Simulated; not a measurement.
# One shape, several levels: quartet OH

Aim: a comparison of 6 runs (UHF/STO-3G, U-wB97X/aug-cc-pVTZ, UPBE/aug-cc-pVTZ, USVWN5/aug-cc-pVTZ, RPA@PBE/aug-cc-pVTZ, UMP2/aug-cc-pVTZ) of quartet OH. 

The results are computed with an electronic-structure code.

28 further runs of the same task are left out: 28 set aside as unsound or not needed.

**What is known from experiment.**

The best established values for the free radical concern the A ²Σ⁺–X ²Π transition. Comb-referenced laser-induced fluorescence on a cold molecular beam puts the v = 0 origin of A at 971954529.2 MHz for ¹⁶OH and at 973940524.8 MHz for ¹⁶OD, the latter with errors of 0.021 and 0.062 MHz [1]. These are origins of an effective Hamiltonian written in N². The stretch is softer in A than in X, so zero-point energy lowers the origin by roughly 280 cm⁻¹ in OH and 200 cm⁻¹ in OD relative to the difference between the potential minima.

For OD, a fit to earlier term values gives 32528.873 cm⁻¹, counted from the lowest X level [2]. This is about 42 cm⁻¹ above the beam value because the zero of energy differs.

The rotational constants of A (v = 0) are 508601.5809 ± 0.0053 MHz for OH and 271124.841 ± 0.013 MHz for OD [1]. For X (v = 0), a global fit from earlier work gives 555661.4693 and 296158.6891 MHz [1], while another set based on earlier data has 18.5504 and 9.8831 cm⁻¹ [2]. The two OH values differ by about 0.016 cm⁻¹, probably through the form of the Hamiltonian. The spin-orbit constant of X in OH, also from earlier data, is −139.0746 cm⁻¹ [2].

Hyperfine constants of A (v = 0) come from fits that join the beam lines to earlier splittings. For the proton, b_F is 772.077 ± 0.026 MHz and c is 161.732 ± 0.068 MHz; for the deuteron they are 118.468 ± 0.020 and 24.863 ± 0.056 MHz, with eQq₀ = 0.277 ± 0.026 MHz [1]. The ratios of H to D, near 6.5, are those expected from the nuclear moments.

The D ²Σ⁻ state was measured by vacuum-ultraviolet Fourier-transform absorption in discharges through water vapour and helium. Counted from the lowest X level, its v = 0 and v = 1 origins are 81798.3457 ± 0.0084 and 84361.745 ± 0.033 cm⁻¹ in OH, and 81904.8700 ± 0.0092 and 83813.5024 ± 0.0059 cm⁻¹ in OD [2]. The vibrational intervals are thus 2563.40 and 1908.63 cm⁻¹. In OD, B is 8.22893 ± 0.00045 cm⁻¹ for v = 0 and 8.0568 ± 0.0059 cm⁻¹ for v = 1 [2].

Matrix values are less direct. The OH stretch lies at 3548.5 cm⁻¹ in irradiated, carbon-doped solid argon at 10 K [4]. A harmonic frequency for the free radical should be roughly 190 cm⁻¹ higher, mostly through anharmonicity, with some 20 cm⁻¹ due to the matrix. In solid neon at 7 K, OH from photolysed trace water shows sharp lines at 308 and 283 nm [3], which match the 0–0 and 1–0 bands of A–X.

The most doubtful value for structural comparison is B = 15.201 ± 0.014 cm⁻¹ for D (v = 0) in OH, a locally perturbed level fitted with higher-order terms [2]. It is about two per cent below what mass scaling from OD gives.

Sources

[1] "Precision spectra of $A\, ^2\Sigma^+,v'=0 \leftarrow X\, ^2\Pi_{3/2},v''=0,J''=3/2$ transitions in $^{16}$OH and $^{16}$OD" (2018, arXiv:1805.10194)
[2] "High-resolution one-photon absorption spectroscopy of the $D\,{}^2\Sigma^- \leftarrow X\,{}^2\Pi$ system of radical OH and OD" (2017, arXiv:1709.02509)
[3] "Can neutral and ionized PAHs be carriers of the UV extinction bump and the diffuse interstellar bands?" (2011, arXiv:1108.2972)
[4] "Laboratory experiments on the low temperature formation of carbonaceous grains in the ISM" (2017, arXiv:1710.08445)

The runs below aren't set against these values.

## (1) The molecule

OH has 2 atoms, charge 0, and is taken as a quartet. SMILES of the parent species: `[OH]`. The shape is that of a PBE0-D4/def2-TZVP optimisation. That shape belongs to the parent species and isn't relaxed for this state.

Bond lengths: O1–H2 0.973 Å.

## (2) The energy at UHF/STO-3G (run 1)

run.yaml

```yaml
crystal:
  periodic: [false, false, false]
  atoms:
    - {symbol: O, position_ang: [0.415880, -0.133150, 0.214550]}
    - {symbol: H, position_ang: [-0.415880, 0.133150, -0.214550]}
basis:
  gaussian: {orbitals: STO-3G}
magnetization: {spin_polarized: true, initial_magnetization: 3}
hamiltonian: {xc: hf}
accuracy: high
output: {orbitals: {seedname: orbitals}}
```

Run with:

```bash
dft run run.yaml --threads 1 --pin off --max-ram 3480MiB --events-out events.jsonl --progress --plain --runs-dir runs
```

The program printed:

```text
Warning: RAYON_NUM_THREADS=1 ignored (pool sized by the plan → 1); use --threads N
Functional definition: HF
  name "HF"
  exchange = exact_x
  correlation = 0
77 factors; integrals over basis functions are off by at most 3.3e-8 eV
mean field evaluation 1: about -2012.8305 eV, gradient 7.5e0 eV
mean field evaluation 2: about -2012.9441 eV, gradient 7.5e0 eV
mean field evaluation 4: about -2013.5664 eV, gradient 6.9e-2 eV
mean field evaluation 8: about -2013.5660 eV, gradient 3.4e-5 eV
mean field -2013.56595443 eV, -73.9971839813 hartree, gradient 3.8e-8 eV, S^2 3.750000; 0 other end points of the search recorded, 0 dependent functions left out
reference -2013.56595443 eV, -73.9971839813 hartree; 6, 3 occupied and 0, 3 virtual orbitals, 77 factors
Total energy: -2013.56595443 eV, -73.9971839813 hartree
```

It took 0.04 s on 1 thread of Arm Neoverse V2, shared host.

## (3) The energy at U-wB97X/aug-cc-pVTZ (run 2)

input.yaml

```yaml
crystal:
  periodic: [false, false, false]
  atoms:
    - {symbol: O, position_ang: [0.415880, -0.133150, 0.214550]}
    - {symbol: H, position_ang: [-0.415880, 0.133150, -0.214550]}
basis:
  gaussian: {orbitals: aug-cc-pVTZ}
accuracy: high
magnetization: {spin_polarized: true, initial_magnetization: 3}
hamiltonian: {xc: {name: wB97X}}
output: {orbitals: {seedname: orbitals}}
```

Run with:

```bash
dft run input.yaml --threads 1 --pin off --max-ram 3480MiB --events-out events.jsonl --progress --plain --runs-dir runs
```

The program printed, shortened:

```text
Warning: RAYON_NUM_THREADS=1 ignored (pool sized by the plan → 1); use --threads N
Functional definition: wB97X
  name "wB97X"
[...]
      + exact_x_lr(omega)
[...]
      + integral(e_c_pw_opposite_spin*poly(b97_u_opposite, 1, cos1, cos2, cos3, cos4))
899 factors; integrals over basis functions are off by at most 3.0e-9 eV
195 factors; integrals over basis functions are off by at most 1.4e-9 eV
[...]
mean field -2053.38016014 eV, -75.4603290541 hartree, gradient 4.1e-8 eV, S^2 3.754298; 0 other end points of the search recorded, 0 dependent functions left out
reference -2053.38016058 eV, -75.4603290703 hartree; 6, 3 occupied and 63, 66 virtual orbitals, 899 factors
Total energy: -2053.38016058 eV, -75.4603290703 hartree
```

Wall time 6 s (1 thread of Arm Neoverse V2, shared host); peak memory 0.23 GiB.

Runs 3 to 4 aren't shown in full; the table further down has their settings and results.

## (4) A single-point energy at RPA@PBE/aug-cc-pVTZ (run 5)

input.yaml

```yaml
crystal:
  periodic: [false, false, false]
  atoms:
    - symbol: O
      position_ang: [0.415880, -0.133150, 0.214550]
    - symbol: H
      position_ang: [-0.415880, 0.133150, -0.214550]
basis:
  gaussian:
    orbitals: aug-cc-pVTZ
magnetization:
  spin_polarized: true
  initial_magnetization: 3
accuracy: high
correlation:
  method: rpa
  frozen_orbitals: {H: 0, O: 1}
hamiltonian:
  xc: {name: PBE}
```

Run with:

```bash
dft run input.yaml --threads 1 --pin off --max-ram 3480MiB --events-out events.jsonl --progress --plain --runs-dir runs
```

The program printed:

```text
Warning: RAYON_NUM_THREADS=1 ignored (pool sized by the plan → 1); use --threads N
Functional definition: PBE
  name "PBE"
  parameter kappa = 0.804
  parameter beta = 0.06672455060314922
  exchange = pbe_x(kappa = kappa, mu = beta*pi^2/3)
  correlation = pbe_c(beta = beta)
899 factors; integrals over basis functions are off by at most 3.0e-9 eV
mean field evaluation 1: about -2051.6123 eV, gradient 7.7e0 eV
mean field evaluation 2: about -2051.6092 eV, gradient 7.7e0 eV
mean field evaluation 4: about -2051.8712 eV, gradient 1.3e0 eV
mean field evaluation 8: about -2051.8815 eV, gradient 7.8e-3 eV
mean field evaluation 16: about -2051.8815 eV, gradient 5.8e-8 eV
mean field -2051.88149114 eV, -75.4052539843 hartree, gradient 5.8e-8 eV, S^2 3.752294; 0 other end points of the search recorded, 0 dependent functions left out
1 core orbitals not correlated: weight in the atoms' cores, before any rotation towards them, 1.000 or more for the frozen orbitals, at most 0.000 for the correlated occupied ones
reference -2045.90921309 eV, -75.1857768140 hartree; 5, 2 occupied and 63, 66 virtual orbitals, 899 factors
Total energy: -2054.05723907 eV, -75.4852112457 hartree
```

Wall time 1.6 s (1 thread of Arm Neoverse V2, shared host); peak memory 0.18 GiB.

## (5) A single-point energy at UMP2/aug-cc-pVTZ (run 6)

input.yaml

```yaml
crystal:
  periodic: [false, false, false]
  atoms:
    - {symbol: O, position_ang: [0.415880, -0.133150, 0.214550]}
    - {symbol: H, position_ang: [-0.415880, 0.133150, -0.214550]}
basis:
  gaussian:
    orbitals: aug-cc-pVTZ
magnetization:
  spin_polarized: true
  initial_magnetization: 3
correlation:
  method: mp2
  frozen_orbitals: {H: 0, O: 1}
accuracy: high
```

Run with:

```bash
dft run input.yaml --threads 1 --pin off --max-ram 3480MiB --events-out events.jsonl --progress --plain --runs-dir runs
```

The program printed:

```text
Warning: RAYON_NUM_THREADS=1 ignored (pool sized by the plan → 1); use --threads N
Functional definition: HF
  name "HF"
  exchange = exact_x
  correlation = 0
899 factors; integrals over basis functions are off by at most 3.0e-9 eV
mean field evaluation 1: about -2044.8359 eV, gradient 1.5e1 eV
mean field evaluation 2: about -2044.8365 eV, gradient 1.5e1 eV
mean field evaluation 4: about -2046.1339 eV, gradient 1.6e0 eV
mean field evaluation 8: about -2046.1620 eV, gradient 2.8e-4 eV
mean field -2046.16204338 eV, -75.1950681556 hartree, gradient 1.3e-8 eV, S^2 3.759557; 0 other end points of the search recorded, 0 dependent functions left out
1 core orbitals not correlated: weight in the atoms' cores, before any rotation towards them, 1.000 or more for the frozen orbitals, at most 0.000 for the correlated occupied ones
reference -2046.16204338 eV, -75.1950681556 hartree; 5, 2 occupied and 63, 66 virtual orbitals, 899 factors
second order -4.18441508 eV of doubles, -0.00000000 eV of singles
Total energy: -2050.34645845 eV, -75.3488425734 hartree
```

Run time: 0.48 s. Hardware: 1 thread of Arm Neoverse V2, shared host; peak memory 0.1 GiB.

## (6) All runs side by side

```csv
run,level,frozen core orbitals,energy (Eh),⟨S²⟩,wall time
1,UHF/STO-3G,–,-73.997184,3.750,0.04 s
2,U-wB97X/aug-cc-pVTZ,–,-75.460329,3.754,6 s
3,UPBE/aug-cc-pVTZ,–,-75.405254,3.752,1.2 s
4,USVWN5/aug-cc-pVTZ,–,-74.915490,3.752,0.83 s
5,RPA@PBE/aug-cc-pVTZ,1,-75.485211,3.752,1.6 s
6,UMP2/aug-cc-pVTZ,1,-75.348843,3.760,0.48 s
```

## (7) Results

```
                                         quantity         value
                              run 6: total energy  -75.34884 Eh
run 6: correlation energy (1 core orbital frozen)    -153.8 mEh
         run 6: ⟨S²⟩ of the reference determinant         3.760
```

In words: Totals of different functionals can't be ranked against each other. In run 1 the basis is minimal, so the values are rough. All runs together took 10 s, the longest 6 s.
